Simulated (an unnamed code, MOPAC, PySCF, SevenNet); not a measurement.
## Bulk modulus B0 of zinc-blende InAs: levels of theory against measurement

Reference value: 58.6 GPa (measured, 0 K value with the zero-point phonon effect removed; as tabulated in Mejia-Rodriguez and Trickey (2018), arXiv:1807.09216).

| level (code) | value (GPa) | cell (Å³/atom) |
|---|---|---|
| PM6 semi-empirical Hartree-Fock (MOPAC) | 130 | 26.68 |
| SevenNet-l3i5 | 49.1 | 29.67 |
| LDA (unnamed code) | 60.1 | 27.35 |
| PBE (unnamed code) | 48.5 | 29.60 |
| PBE+SOC (unnamed code) | 48.5 | 29.57 |
| PBE-D4 (unnamed code) | … | 28.49 |
| PBEsol-D3(BJ) (unnamed code) | 60.6 | 27.34 |
| r²SCAN (unnamed code) | … | 28.50 |
| B3LYP (VWN-RPA form) (unnamed code) | 48.5 | 29.89 |
| PBE0 (unnamed code) | 59.3 | 28.39 |
| Hartree–Fock (unnamed code) | … | 29.43 |
| MP2 (PySCF) | 59.8 ± 2 | 29.14 |

**Question.** Complete the blanks.

**Answer.** 
- PBE-D4 (unnamed code), value (GPa): 54.4
- r²SCAN (unnamed code), value (GPa): 57.2
- Hartree–Fock (unnamed code), value (GPa): 64.6

Errors against the reference: PM6 semi-empirical Hartree-Fock (MOPAC) +122 %, SevenNet-l3i5 -16.2 %, LDA +2.6 %, PBE -17.2 %, PBE+SOC -17.2 %, PBE-D4 -7.2 %, PBEsol-D3(BJ) +3.4 %, r²SCAN -2.4 %, B3LYP (VWN-RPA form) -17.2 %, PBE0 +1.2 %, Hartree–Fock +10.2 %, MP2 +2.0 %.

Once the reference is moved by up to 5.0 % (a margin picked here for doubts on the reference and the settings) and values within 1.7 % count as equal, the nearest can be PBE0 (+1.2 %), MP2 (+2.0 %), r²SCAN (-2.4 %), LDA (+2.6 %), PBEsol-D3(BJ) (+3.4 %) or PBE-D4 (-7.2 %). Of all the levels in the table, PM6 semi-empirical Hartree-Fock (MOPAC) (+122 %) misses by most.

A ± on a computed value is a rough bar: the spread of its extrapolation, a floor set from checks against published values, or a statistical error. PM6 semi-empirical Hartree-Fock (MOPAC): the method was fitted mainly to molecules. PM6 semi-empirical Hartree-Fock (MOPAC): the run uses a supercell at the zone centre in place of a k mesh. Each level is taken at its own relaxed cell. Cutoffs and k meshes differ between the levels. The unnamed code's density-functional and Hartree–Fock values are scalar-relativistic unless marked +SOC, with PAW data made under PBE.

Machine-learned potentials (SevenNet-l3i5) are trained on DFT data: a solid inside that data is no test of them.

Differences are worked out from the printed values.
